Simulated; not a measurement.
# PH4 (doublet): one geometry, many settings at scale of all distances = 1.000

Aim: run PH4 (doublet) at one geometry under a spread of methods and options, and see what each costs and gives.

Method: the settings change from run to run; program: unnamed code, Gaussian basis.

20 further runs of the same task are left out: 3 for a known fault of the program, 13 that didn't finish, 4 set aside as unsound or not needed.

### Step 1. The system

The geometry derives from a PBE0/def2-TZVP stationary point (not a proven minimum). All distances are scaled together.

5 atoms, charge 0, spin multiplicity 2.

Atoms are counted from 1 here; the program's logs count them from 0.

Bond lengths: P1–H2 1.519 Å, P1–H3 1.410 Å, P1–H4 1.410 Å, P1–H5 1.519 Å. Angles: H2–P1–H3 92.8°, H2–P1–H4 92.8°, H2–P1–H5 171.2°, H3–P1–H4 99.8°, H3–P1–H5 92.8°, H4–P1–H5 92.8°.

As a file:

```xyz
5

P     0.04563    0.00000    0.00000
H     0.16158    0.00000   -1.51467
H    -0.86263    1.07824    0.00000
H    -0.86263   -1.07824    0.00000
H     0.16158    0.00000    1.51467
```

### Step 2. MRCISD+Q(7,4)/def2-mTZVP

File in.yaml:

```yaml
crystal:
  periodic: [false, false, false]
  atoms:
    - {symbol: P, position_ang: [0.045627, 0.000000, 0.000000]}
    - {symbol: H, position_ang: [0.161577, 0.000000, -1.514668]}
    - {symbol: H, position_ang: [-0.862630, 1.078238, 0.000000]}
    - {symbol: H, position_ang: [-0.862630, -1.078238, 0.000000]}
    - {symbol: H, position_ang: [0.161577, 0.000000, 1.514668]}
basis:
  gaussian: {orbitals: def2-mTZVP}
magnetization: {spin_polarized: false, initial_magnetization: 1}
correlation: {method: fic_mrcisd_q, electrons: outside_noble_gas, active_space: {window: {electrons: 7, orbitals: 4}}}
```

Started as:

```sh
dft run in.yaml --threads 1 --pin off --events-out ev --progress --plain --max-ram 2393MiB
```

What it wrote, cut to the lines that bear on the results:

```text
Functional definition: HF
  name "HF"
  cite "Fock, Z. Phys. 61, 126 (1930) doi:10.1007/BF01340294"
  parent pbe
[...]
321 factors; integrals over basis functions are off by at most 8.0e-4 eV
[...]
mean field -9332.18153988 eV, -342.9513460108 hartree, gradient 1.4e-6 eV, S^2 0.750000; 0 other end points of the search recorded, 0 dependent functions left out
reference -9332.18153988 eV, -342.9513460108 hartree; 10, 9 occupied and 24, 25 virtual orbitals, 321 factors
state -9332.18153988 eV, -342.9513460108 hartree
contracted CI cycle   1: correlation 0.00000000 eV, 0.0000000000 hartree, residual 1.51e1 eV
contracted CI cycle   2: correlation -3.59268233 eV, -0.1320286404 hartree, residual 2.80e0 eV
contracted CI cycle   3: correlation -3.74717204 eV, -0.1377060324 hartree, residual 7.26e-1 eV
contracted CI cycle   4: correlation -3.75704696 eV, -0.1380689290 hartree, residual 1.88e-1 eV
contracted CI cycle   5: correlation -3.75767203 eV, -0.1380918999 hartree, residual 5.39e-2 eV
contracted CI cycle   6: correlation -3.75772286 eV, -0.1380937680 hartree, residual 1.74e-2 eV
contracted CI cycle   7: correlation -3.75772745 eV, -0.1380939367 hartree, residual 5.44e-3 eV
contracted CI cycle   8: correlation -3.75772794 eV, -0.1380939547 hartree, residual 1.56e-3 eV
contracted CI cycle   9: correlation -3.75772798 eV, -0.1380939564 hartree, residual 4.47e-4 eV
state -9332.18153988 eV, -342.9513460108 hartree; corrected -9336.24052569 eV, -343.1005109880 hartree
WARN: 3 active orbitals are nearly empty or full. The corrections depend on them more than the energy does, and are more stable in an active space without them
Total energy: -9336.24052569 eV, -343.1005109880 hartree
```

Run time: 0.66 s. Hardware: 1 thread of Arm Neoverse V1, shared host.

From the report: 2 determinants; active occupations 2.00, 2.00, 2.00, 1.00. The report marks this result as in doubt.

### Step 3. CISD/6-31G

in.yaml, as its differences from that of step 2:

```diff
@@ -9,4 +9,6 @@
 basis:
-  gaussian: {orbitals: def2-mTZVP}
+  gaussian: {orbitals: 6-31G}
 magnetization: {spin_polarized: false, initial_magnetization: 1}
-correlation: {method: fic_mrcisd_q, electrons: outside_noble_gas, active_space: {window: {electrons: 7, orbitals: 4}}}
+hamiltonian: {pseudopotentials: {relativity: scalar}}
+correlation: {active_space: {ras: {orbitals: [4, 1, 11], electrons: 9, max_holes: 2, max_particles: 2}, fixed_orbitals: true}}
+accuracy: high
```

Launched as before.

What it wrote:

```text
Functional definition: HF
  name "HF"
  cite "Fock, Z. Phys. 61, 126 (1930) doi:10.1007/BF01340294"
  parent pbe
  exchange = exact_x
  correlation = 0
472 factors; integrals over basis functions are off by at most 3.5e-9 eV
mean field evaluation 1: about -9349.3112 eV, gradient 8.1e0 eV
mean field evaluation 2: about -9349.3159 eV, gradient 8.1e0 eV
mean field evaluation 4: about -9349.6507 eV, gradient 2.7e-1 eV
mean field evaluation 8: about -9349.6512 eV, gradient 5.7e-7 eV
mean field -9349.65117564 eV, -343.5933432835 hartree, gradient 1.2e-8 eV, S^2 0.750000; 0 other end points of the search recorded, 0 dependent functions left out
reference -9349.65117564 eV, -343.5933432835 hartree; 10, 9 occupied and 11, 12 virtual orbitals, 472 factors
state -9352.28004885 eV, -343.6899525921 hartree
Total energy: -9352.28004885 eV, -343.6899525921 hartree
Relativity: scalar
```

Wall time 0.63 s (1 thread of Arm Neoverse V1, shared host).

From the report: 1,454 determinants.

### Step 4. MP2 on UHF/def2-SVPD

File in.yaml:

```yaml
crystal:
  periodic: [false, false, false]
  atoms:
    - {symbol: P, position_ang: [0.045627, 0.000000, 0.000000]}
    - {symbol: H, position_ang: [0.161577, 0.000000, -1.514668]}
    - {symbol: H, position_ang: [-0.862630, 1.078238, 0.000000]}
    - {symbol: H, position_ang: [-0.862630, -1.078238, 0.000000]}
    - {symbol: H, position_ang: [0.161577, 0.000000, 1.514668]}
basis:
  gaussian: {orbitals: def2-SVPD}
magnetization: {spin_polarized: true, initial_magnetization: 1}
correlation: {method: mp2, electrons: outside_noble_gas}
output: {forces: true}
```

Same command.

What it wrote, cut to the lines that bear on the results:

```text
Functional definition: HF
  name "HF"
  cite "Fock, Z. Phys. 61, 126 (1930) doi:10.1007/BF01340294"
  parent pbe
[...]
537 factors; integrals over basis functions are off by at most 9.5e-4 eV
[...]
mean field -9329.71357490 eV, -342.8606499704 hartree, gradient 2.7e-6 eV, S^2 0.780869; 0 other end points of the search recorded, 0 dependent functions left out
5 core orbitals not correlated: weight in the atoms' cores, before any rotation towards them, 1.000 or more for the frozen orbitals, at most 0.000 for the correlated occupied ones
reference -9329.71357490 eV, -342.8606499704 hartree; 5, 4 occupied and 46, 47 virtual orbitals, 537 factors
second order -4.08112283 eV of doubles, -0.00000000 eV of singles
[...]
Total energy: -9333.79469772 eV, -343.0106284680 hartree
Atom 0 at     0.045627     0.000000     0.000000 Å, force    -0.112113    -0.000000     0.000000 eV/Å
Atom 1 at     0.161577     0.000000    -1.514668 Å, force     0.053850     0.000000    -0.022039 eV/Å
Atom 2 at    -0.862630     1.078238     0.000000 Å, force     0.002206     0.001952    -0.000000 eV/Å
Atom 3 at    -0.862630    -1.078238     0.000000 Å, force     0.002206    -0.001952    -0.000000 eV/Å
Atom 4 at     0.161577     0.000000     1.514668 Å, force     0.053850     0.000000     0.022039 eV/Å
Dipole moment:    -0.078206     0.000000    -0.000000 e Å
```

Run time: 0.75 s. Hardware: 1 thread of Arm Neoverse V1, shared host.

From the report: ⟨S²⟩ of the determinant 0.781 (pure doublet: 0.75).

### Step 5. MP2 on UHF/6-31G

in.yaml, as its differences from that of step 4:

```diff
@@ -9,5 +9,6 @@
 basis:
-  gaussian: {orbitals: def2-SVPD}
+  gaussian: {orbitals: 6-31G}
 magnetization: {spin_polarized: true, initial_magnetization: 1}
 correlation: {method: mp2, electrons: outside_noble_gas}
+accuracy: high
 output: {forces: true}
```

The command is unchanged.

What it wrote, cut to the lines that bear on the results:

```text
Functional definition: HF
  name "HF"
  cite "Fock, Z. Phys. 61, 126 (1930) doi:10.1007/BF01340294"
  parent pbe
[...]
472 factors; integrals over basis functions are off by at most 2.7e-9 eV
[...]
mean field -9329.94197226 eV, -342.8690434188 hartree, gradient 3.0e-8 eV, S^2 0.783881; 0 other end points of the search recorded, 0 dependent functions left out
5 core orbitals not correlated: weight in the atoms' cores, before any rotation towards them, 1.000 or more for the frozen orbitals, at most 0.000 for the correlated occupied ones
reference -9329.94197226 eV, -342.8690434188 hartree; 5, 4 occupied and 11, 12 virtual orbitals, 472 factors
second order -1.85235545 eV of doubles, -0.00000000 eV of singles
[...]
Total energy: -9331.79432772 eV, -342.9371162262 hartree
Atom 0 at     0.045627     0.000000     0.000000 Å, force     0.421257     0.000000    -0.000000 eV/Å
Atom 1 at     0.161577     0.000000    -1.514668 Å, force     0.115668    -0.000000    -0.979923 eV/Å
Atom 2 at    -0.862630     1.078238     0.000000 Å, force    -0.326297     0.480195     0.000000 eV/Å
Atom 3 at    -0.862630    -1.078238     0.000000 Å, force    -0.326297    -0.480195     0.000000 eV/Å
Atom 4 at     0.161577     0.000000     1.514668 Å, force     0.115668    -0.000000     0.979923 eV/Å
Dipole moment:    -0.198188    -0.000000    -0.000000 e Å
```

It took 0.42 s on 1 thread of Arm Neoverse V1, shared host.

From the report: ⟨S²⟩ of the determinant 0.784 (pure doublet: 0.75).

### Step 6. BCCD on ROHF/def2-SVPD

in.yaml, as its differences from that of step 5:

```diff
@@ -9,6 +9,7 @@
 basis:
-  gaussian: {orbitals: 6-31G}
-magnetization: {spin_polarized: true, initial_magnetization: 1}
-correlation: {method: mp2, electrons: outside_noble_gas}
+  gaussian: {orbitals: def2-SVPD, fitting: {mean_field: def2-universal-jkfit}}
+magnetization: {spin_polarized: false, initial_magnetization: 1}
+correlation: {method: bccd, electrons: valence, diis_vectors: 1}
 accuracy: high
+scf: {omitted_lower_state_checks: [cluster_reference]}
 output: {forces: true}
```

Launched as before.

What it wrote, cut to the lines that bear on the results:

```text
Functional definition: HF
  name "HF"
  cite "Fock, Z. Phys. 61, 126 (1930) doi:10.1007/BF01340294"
  parent pbe
[...]
200 factors; integrals over basis functions are off by at most 4.5e-1 eV
[...]
mean field -9329.51031984 eV, -342.8531804851 hartree, gradient 8.8e-9 eV, S^2 0.750000; 0 other end points of the search recorded, 0 dependent functions left out
5 core orbitals not correlated: weight in the atoms' cores, before any rotation towards them, 1.000 or more for the frozen orbitals, at most 0.000 for the correlated occupied ones
reference -9329.51031984 eV, -342.8531804851 hartree; 5, 4 occupied and 46, 47 virtual orbitals, 200 factors
second order -4.19352979 eV of doubles, -0.10026799 eV of singles
cycle   1  -4.96825661 eV  change   -6.7e-1 eV  update   6.2e-2
[...]
cycle  28  -5.18996694 eV  change   2.8e-10 eV  update   1.1e-9
[...]
Total energy: -9334.70028678 eV, -343.0439082521 hartree
Atom 0 at     0.045627     0.000000     0.000000 Å, force     0.021677    -0.000000    -0.000000 eV/Å
Atom 1 at     0.161577     0.000000    -1.514668 Å, force     0.051756     0.000000    -0.137490 eV/Å
Atom 2 at    -0.862630     1.078238     0.000000 Å, force    -0.062595     0.082277    -0.000000 eV/Å
Atom 3 at    -0.862630    -1.078238     0.000000 Å, force    -0.062595    -0.082277    -0.000000 eV/Å
Atom 4 at     0.161577     0.000000     1.514668 Å, force     0.051756     0.000000     0.137490 eV/Å
Dipole moment:    -0.072513     0.000000    -0.000000 e Å
Checks for a lower state left out: cluster_reference
```

It took 5.5 s on 1 thread of Arm Neoverse V1, shared host.

From the report: correlation -5.1900 eV; largest double amplitude 0.04.

### Step 7. MRCISD+Q(3,8)/6-31G*

File in.yaml:

```yaml
crystal:
  periodic: [false, false, false]
  atoms:
    - {symbol: P, position_ang: [0.045627, 0.000000, 0.000000]}
    - {symbol: H, position_ang: [0.161577, 0.000000, -1.514668]}
    - {symbol: H, position_ang: [-0.862630, 1.078238, 0.000000]}
    - {symbol: H, position_ang: [-0.862630, -1.078238, 0.000000]}
    - {symbol: H, position_ang: [0.161577, 0.000000, 1.514668]}
basis:
  gaussian: {orbitals: "6-31G*"}
magnetization: {spin_polarized: false, initial_magnetization: 1}
correlation: {method: fic_mrcisd_q, electrons: outside_noble_gas, active_space: {window: {electrons: 3, orbitals: 8}, states: [{multiplicity: 2, weights: [1, 0.5, 1, 1]}]}}
accuracy: high
```

Launched as before.

What it wrote, cut to the lines that bear on the results:

```text
Functional definition: HF
  name "HF"
  cite "Fock, Z. Phys. 61, 126 (1930) doi:10.1007/BF01340294"
  parent pbe
[...]
527 factors; integrals over basis functions are off by at most 4.1e-9 eV
[...]
mean field -9331.58411201 eV, -342.9293909415 hartree, gradient 2.5e-8 eV, S^2 0.750000; 0 other end points of the search recorded, 0 dependent functions left out
reference -9331.58411201 eV, -342.9293909415 hartree; 10, 9 occupied and 17, 18 virtual orbitals, 527 factors
state -9332.21122459 eV, -342.9524369038 hartree
state -9327.94635316 eV, -342.7957057695 hartree
state -9325.86484128 eV, -342.7192116187 hartree
state -9325.16625931 eV, -342.6935392050 hartree
contracted CI cycle   1: correlation 0.00000000 eV, 0.0000000000 hartree, residual 1.33e1 eV
contracted CI cycle   2: correlation -2.97076035 eV, -0.1091734291 hartree, residual 2.66e0 eV
[...]
contracted CI cycle   9: correlation -3.55797952 eV, -0.1307533357 hartree, residual 6.96e-3 eV
contracted CI cycle  10: correlation -3.55798086 eV, -0.1307533851 hartree, residual 3.18e-3 eV
contracted CI cycle  11: correlation -3.55798110 eV, -0.1307533938 hartree, residual 1.09e-3 eV
contracted CI cycle  12: correlation -3.55798113 eV, -0.1307533948 hartree, residual 3.53e-4 eV
contracted CI cycle  13: correlation -3.55798113 eV, -0.1307533949 hartree, residual 1.17e-4 eV
contracted CI cycle  14: correlation -3.55798113 eV, -0.1307533949 hartree, residual 3.97e-5 eV
contracted CI cycle  15: correlation -3.55798113 eV, -0.1307533949 hartree, residual 1.34e-5 eV
contracted CI cycle  16: correlation -3.55798113 eV, -0.1307533949 hartree, residual 4.49e-6 eV
contracted CI cycle  17: correlation -3.55798113 eV, -0.1307533949 hartree, residual 1.55e-6 eV
state -9325.16625931 eV, -342.6935392050 hartree; corrected -9329.07688951 eV, -342.8372522142 hartree
Total energy: -9331.44132378 eV, -342.9241435710 hartree
```

It took 8.5 s on 1 thread of Arm Neoverse V1, shared host.

From the report: 120 determinants; active occupations (of the averaged states) 1.72, 0.78, 0.29, 0.15, 0.06, 0.01, 0.00, 0.00.

### Step 8. The runs in one table

Where basis and cores are those of an earlier FCI/6-31G run (-9332.5188 eV), and the state is the same kind, the miss against it is given. † marks a result that the program doubts.

```csv
level,correlated,functions,energy (eV),from FCI (meV),time
"MRCISD+Q(7,4)/def2-mTZVP †",outside noble gas,34,-9336.2405,,0.66 s
CISD/6-31G (relativity set),valence,21,-9352.2800,,0.63 s
MP2 on UHF/def2-SVPD,outside noble gas,56,-9333.7947,,0.75 s
MP2 on UHF/6-31G,outside noble gas,21,-9331.7943,724.5,0.42 s
BCCD on ROHF/def2-SVPD,valence,56,-9334.7003,,5.5 s
"MRCISD+Q(3,8)/6-31G* (mean of several states)",outside noble gas,27,-9331.4413,,8.5 s
```

### Step 9. What came out

```
quantity                                                 value
    runs                                                     6
quickest                              MP2 on UHF/6-31G, 0.42 s
 slowest  MRCISD+Q(3,8)/6-31G* (mean of several states), 8.5 s
```

In words: Total energies in different bases, with other cores or another treatment of relativity can't be set against each other. MRCISD+Q(3,8)/6-31G* (mean of several states) took 20 times as long as MP2 on UHF/6-31G; the jobs differ in more than the method.
